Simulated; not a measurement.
**SiH2 (triplet): correlated methods under varied settings at angle H2–Si1–H3 = 68.9°**

Aim: run SiH2 (triplet) at one geometry under a spread of methods and options, and see what each costs and gives.

Computed with an electronic-structure code, Gaussian basis. Level: the settings change from run to run.

10 further runs of the same task are left out: 1 for a mislabelled method, 5 that didn't finish, 4 set aside as unsound or not needed.

## 1. What is computed

The geometry derives from a PBE0/def2-TZVP stationary point (not a proven minimum). One angle is set to the value named; bond lengths are kept.

3 atoms, charge 0, spin multiplicity 3.

Atoms are counted from 1 here; the program's logs count them from 0.

Bond lengths: Si1–H2 1.486 Å, Si1–H3 1.486 Å. Angles: H2–Si1–H3 68.9°.

## 2. CISDT/6-31G

Input file in.yaml:

```yaml
crystal:
  periodic: [false, false, false]
  atoms:
    - {symbol: Si, position_ang: [0.000000, -0.082065, 0.000000]}
    - {symbol: H, position_ang: [0.000000, 1.143343, -0.840626]}
    - {symbol: H, position_ang: [0.000000, 1.143343, 0.840626]}
basis:
  gaussian: {orbitals: 6-31G}
magnetization: {spin_polarized: false, initial_magnetization: 2}
hamiltonian: {pseudopotentials: {relativity: scalar}}
correlation: {active_space: {ras: {orbitals: [2, 2, 8], electrons: 6, max_holes: 3, max_particles: 3}, fixed_orbitals: true}}
accuracy: high
scf: {lower_state_search: off}
output: {forces: true}
```

On the command line:

```bash
dft run in.yaml --threads 1 --pin off --events-out ev --progress --plain --max-ram 2393MiB
```

Standard output:

```text
Functional definition: HF
  name "HF"
  cite "Fock, Z. Phys. 61, 126 (1930) doi:10.1007/BF01340294"
  parent pbe
  exchange = exact_x
  correlation = 0
these checks for a lower state are left out or cut short: starts, cluster_reference, orbital_swaps, neighbouring_geometries, increment
348 factors; integrals over basis functions are off by at most 3.0e-9 eV
mean field evaluation 1: about -7903.0822 eV, gradient 6.4e0 eV
mean field evaluation 2: about -7903.0840 eV, gradient 6.4e0 eV
mean field evaluation 4: about -7903.5940 eV, gradient 4.9e-1 eV
mean field evaluation 8: about -7903.5989 eV, gradient 4.6e-4 eV
mean field -7903.59894061 eV, -290.4519038156 hartree, gradient 2.7e-8 eV, S^2 2.000000; 0 other end points of the search recorded, 0 dependent functions left out
reference -7903.59894061 eV, -290.4519038156 hartree; 9, 7 occupied and 8, 10 virtual orbitals, 348 factors
state -7905.16427971 eV, -290.5094289665 hartree
the calculation of the forces begins
Total energy: -7905.16427971 eV, -290.5094289665 hartree
Relativity: scalar
Atom 0 at     0.000000    -0.082065     0.000000 Å, force    -0.000000     0.807663    -0.000000 eV/Å
Atom 1 at     0.000000     1.143343    -0.840626 Å, force    -0.000000    -0.403832    -2.752119 eV/Å
Atom 2 at     0.000000     1.143343     0.840626 Å, force     0.000000    -0.403832     2.752119 eV/Å
Dipole moment:     0.000000    -0.204459    -0.000000 e Å
Checks for a lower state left out: starts, cluster_reference, orbital_swaps, neighbouring_geometries, increment
```

It took 0.72 s on 1 thread of Arm Neoverse V1, shared host.

From the report: 3,524 determinants.

## 3. CCSD(T) on UHF/cc-pVDZ

Input file in.yaml:

```yaml
crystal:
  periodic: [false, false, false]
  atoms:
    - {symbol: Si, position_ang: [0.000000, -0.082065, 0.000000]}
    - {symbol: H, position_ang: [0.000000, 1.143343, -0.840626]}
    - {symbol: H, position_ang: [0.000000, 1.143343, 0.840626]}
basis:
  gaussian: {orbitals: cc-pVDZ}
magnetization: {spin_polarized: true, initial_magnetization: 2}
correlation: {method: ccsd_t, electrons: all}
```

Launched as before.

Standard output, shortened:

```text
Functional definition: HF
  name "HF"
  cite "Fock, Z. Phys. 61, 126 (1930) doi:10.1007/BF01340294"
  parent pbe
[...]
273 factors; integrals over basis functions are off by at most 1.1e-3 eV
[...]
mean field -7890.03368159 eV, -289.9533897417 hartree, gradient 1.4e-6 eV, S^2 2.009804; 1 other end points of the search recorded, 0 dependent functions left out
determinant -7890.03368159 eV, -289.9533897417 hartree, with singles and doubles -7892.88725328 eV, -290.0582565671 hartree
determinant -7888.68128197 eV, -289.9036899720 hartree, with singles and doubles -7891.73111838 eV, -290.0157693931 hartree
reference -7890.03368159 eV, -289.9533897417 hartree; 9, 7 occupied and 19, 21 virtual orbitals, 273 factors
second order -2.23769210 eV of doubles, -0.00000000 eV of singles
cycle   1  -2.85393915 eV  change   -3.7e-4 eV  update   3.6e-4
[...]
cycle   6  -2.85419782 eV  change   -8.1e-6 eV  update   2.8e-6
perturbative correction -0.06962287 eV, -0.0025585934 hartree
Total energy: -7892.95750229 eV, -290.0608381704 hartree
```

Wall time 0.97 s (1 thread of Arm Neoverse V1, shared host).

From the report: ⟨S²⟩ of the determinant 2.010 (pure triplet: 2.00); correlation -2.9238 eV; T1 0.012; largest double amplitude 0.06.

## 4. CCSDT(Q)/B on ROHF/cc-pVDZ

Changes to in.yaml since step 3:

```diff
@@ -8,3 +8,3 @@
   gaussian: {orbitals: cc-pVDZ}
-magnetization: {spin_polarized: true, initial_magnetization: 2}
-correlation: {method: ccsd_t, electrons: all}
+magnetization: {spin_polarized: false, initial_magnetization: 2}
+correlation: {method: ccsdt_q_b, electrons: outside_noble_gas}
```

Same command.

Standard output, shortened:

```text
Functional definition: HF
  name "HF"
  cite "Fock, Z. Phys. 61, 126 (1930) doi:10.1007/BF01340294"
  parent pbe
[...]
520 factors; integrals over basis functions are off by at most 2.1e-7 eV
[...]
mean field -7889.98131012 eV, -289.9514651255 hartree, gradient 2.4e-6 eV, S^2 2.000000; 3 other end points of the search recorded, 0 dependent functions left out
determinant -7889.98131012 eV, -289.9514651255 hartree, with singles and doubles -7892.72880282 eV, -290.0524336198 hartree
determinant -7888.43359383 eV, -289.8945876011 hartree, with singles and doubles -7891.56043617 eV, -290.0094969373 hartree
5 core orbitals not correlated: weight in the atoms' cores, before any rotation towards them, 1.000 or more for the frozen orbitals, at most 0.000 for the correlated occupied ones
reference -7889.98131012 eV, -289.9514651255 hartree; 4, 2 occupied and 19, 21 virtual orbitals, 520 factors
second order -2.08582460 eV of doubles, -0.03177731 eV of singles
cycle   1  -2.55250765 eV  change   -4.3e-1 eV  update   6.0e-2
[...]
cycle  15  -2.83316473 eV  change   -6.1e-7 eV  update   3.6e-7
perturbative correction -0.00107403 eV, -0.0000394699 hartree
Total energy: -7892.81554888 eV, -290.0556214789 hartree
```

Wall time 3 s (1 thread of Arm Neoverse V1, shared host).

From the report: correlation -2.8342 eV; T1 0.024; largest double amplitude 0.07.

## 5. CASSCF(2,8)/def2-SVP

Changes to in.yaml since step 4:

```diff
@@ -7,4 +7,4 @@
 basis:
-  gaussian: {orbitals: cc-pVDZ}
+  gaussian: {orbitals: def2-SVP}
 magnetization: {spin_polarized: false, initial_magnetization: 2}
-correlation: {method: ccsdt_q_b, electrons: outside_noble_gas}
+correlation: {active_space: {window: {electrons: 2, orbitals: 8}}}
```

Same command.

Standard output:

```text
Functional definition: HF
  name "HF"
  cite "Fock, Z. Phys. 61, 126 (1930) doi:10.1007/BF01340294"
  parent pbe
  exchange = exact_x
  correlation = 0
272 factors; integrals over basis functions are off by at most 1.9e-3 eV
mean field evaluation 1: about -7886.7733 eV, gradient 7.8e0 eV
mean field evaluation 2: about -7886.7735 eV, gradient 7.8e0 eV
mean field evaluation 4: about -7887.4450 eV, gradient 8.8e-1 eV
mean field evaluation 8: about -7887.4571 eV, gradient 6.2e-4 eV
mean field evaluation 16: about -7885.8688 eV, gradient 3.5e-6 eV
mean field -7887.45709134 eV, -289.8587017965 hartree, gradient 1.8e-6 eV, S^2 2.000000; 3 other end points of the search recorded, 0 dependent functions left out
reference -7887.45709134 eV, -289.8587017965 hartree; 9, 7 occupied and 19, 21 virtual orbitals, 272 factors
state -7887.59441707 eV, -289.8637484239 hartree
Total energy: -7887.59441707 eV, -289.8637484239 hartree
```

Wall time 1.9 s (1 thread of Arm Neoverse V1, shared host).

From the report: 64 determinants; active occupations 1.00, 1.00, 0.00, 0.00, 0.00, 0.00, 0.00, 0.00.

## 6. BCCD(T)/cc-pVTZ-DK

Input file in.yaml:

```yaml
crystal:
  periodic: [false, false, false]
  atoms:
    - {symbol: Si, position_ang: [0.000000, -0.082065, 0.000000]}
    - {symbol: H, position_ang: [0.000000, 1.143343, -0.840626]}
    - {symbol: H, position_ang: [0.000000, 1.143343, 0.840626]}
basis:
  gaussian: {orbitals: cc-pVTZ-DK}
magnetization: {spin_polarized: true, initial_magnetization: 2}
hamiltonian: {xc: {name: PBE0}}
correlation: {method: bccd_t, electrons: outside_noble_gas}
scf: {omitted_lower_state_checks: [cluster_reference]}
```

The command is unchanged.

Standard output, shortened:

```text
Functional definition: PBE0
  name "PBE0"
  cite "Adamo & Barone, J. Chem. Phys. 110, 6158 (1999) doi:10.1063/1.478522"
  cite "Perdew, Burke & Ernzerhof, Phys. Rev. Lett. 77, 3865 (1996) doi:10.1103/PhysRevLett.77.3865"
  parent pbe
[...]
357 factors; integrals over basis functions are off by at most 8.9e-4 eV
[...]
mean field -7919.08012636 eV, -291.0208268984 hartree, gradient 4.5e-6 eV, S^2 2.004472; 4 other end points of the search recorded, 0 dependent functions left out
5 core orbitals not correlated: weight in the atoms' cores, before any rotation towards them, 1.000 or more for the frozen orbitals, at most 0.000 for the correlated occupied ones
reference -7906.53286586 eV, -290.5597235800 hartree; 4, 2 occupied and 53, 55 virtual orbitals, 357 factors
second order -2.73113732 eV of doubles, -0.10349232 eV of singles
cycle   1  -3.19297127 eV  change   -3.6e-1 eV  update   5.0e-2
[...]
cycle  11  -3.34547897 eV  change    1.5e-7 eV  update   3.0e-6
perturbative correction -0.11043949 eV, -0.0040585764 hartree
Total energy: -7909.98878432 eV, -290.6867262409 hartree
Relativity: scalar
Checks for a lower state left out: cluster_reference
```

Run time: 3 s. Hardware: 1 thread of Arm Neoverse V1, shared host.

From the report: ⟨S²⟩ of the determinant 2.004 (pure triplet: 2.00); correlation -3.4559 eV; largest double amplitude 0.05.

## 7. BCCD(T) on ROHF/def2-SVPD

Input file in.yaml:

```yaml
crystal:
  periodic: [false, false, false]
  atoms:
    - {symbol: Si, position_ang: [0.000000, -0.082065, 0.000000]}
    - {symbol: H, position_ang: [0.000000, 1.143343, -0.840626]}
    - {symbol: H, position_ang: [0.000000, 1.143343, 0.840626]}
basis:
  gaussian: {orbitals: def2-SVPD}
magnetization: {spin_polarized: false, initial_magnetization: 2}
correlation: {method: bccd_t, electrons: valence, diis_vectors: 1}
accuracy: high
output: {forces: true}
```

Same command.

Standard output, shortened:

```text
Functional definition: HF
  name "HF"
  cite "Fock, Z. Phys. 61, 126 (1930) doi:10.1007/BF01340294"
  parent pbe
[...]
705 factors; integrals over basis functions are off by at most 3.6e-9 eV
[...]
mean field -7887.51916429 eV, -289.8609829353 hartree, gradient 9.9e-8 eV, S^2 2.000000; 3 other end points of the search recorded, 0 dependent functions left out
[...]
determinant -7887.51916429 eV, -289.8609829353 hartree, with singles and doubles -7890.37258256 eV, -289.9658441225 hartree
determinant -7885.94370812 eV, -289.8030859887 hartree, with singles and doubles -7889.23379025 eV, -289.9239942770 hartree
5 core orbitals not correlated: weight in the atoms' cores, before any rotation towards them, 1.000 or more for the frozen orbitals, at most 0.000 for the correlated occupied ones
reference -7887.51916429 eV, -289.8609829353 hartree; 4, 2 occupied and 31, 33 virtual orbitals, 705 factors
second order -2.17439685 eV of doubles, -0.03176305 eV of singles
cycle   1  -2.84209207 eV  change   -8.1e-2 eV  update   1.8e-2
[...]
cycle  28  -2.84707182 eV  change  -2.9e-10 eV  update  4.0e-10
perturbative correction -0.08139150 eV, -0.0029910826 hartree
[...]
Total energy: -7890.44762761 eV, -289.9686019772 hartree
Atom 0 at     0.000000    -0.082065     0.000000 Å, force     0.000000     1.647056     0.000000 eV/Å
Atom 1 at     0.000000     1.143343    -0.840626 Å, force    -0.000000    -0.823528    -2.386898 eV/Å
Atom 2 at     0.000000     1.143343     0.840626 Å, force    -0.000000    -0.823528     2.386898 eV/Å
Dipole moment:     0.000000    -0.195905    -0.000000 e Å
```

It took 4.2 s on 1 thread of Arm Neoverse V1, shared host.

From the report: correlation -2.9285 eV; largest double amplitude 0.05.

## 8. All runs side by side

Where basis and cores are those of an earlier FCI/cc-pVDZ run (-7892.8157 eV), and the state is the same kind, the miss against it is given.

```
                                level         correlated  functions  energy (eV)  from FCI (meV)    time
         CISDT/6-31G (relativity set)            valence         17   -7905.1643                  0.72 s
               CCSD(T) on UHF/cc-pVDZ                all         28   -7892.9575                  0.97 s
           CCSDT(Q)/B on ROHF/cc-pVDZ  outside noble gas         28   -7892.8155             0.1     3 s
                 CASSCF(2,8)/def2-SVP                            28   -7887.5944                   1.9 s
BCCD(T)/cc-pVTZ-DK (on PBE0 orbitals)  outside noble gas         62   -7909.9888                     3 s
            BCCD(T) on ROHF/def2-SVPD            valence         40   -7890.4476                   4.2 s
```

## 9. Summary of results

| quantity | value |
| --- | --- |
| runs | 6 |
| quickest | CISDT/6-31G (relativity set), 0.72 s |
| slowest | BCCD(T) on ROHF/def2-SVPD, 4.2 s |

Total energies in different bases, with other cores or another treatment of relativity can't be set against each other. BCCD(T) on ROHF/def2-SVPD took 6 times as long as CISDT/6-31G (relativity set); the jobs differ in more than the method.
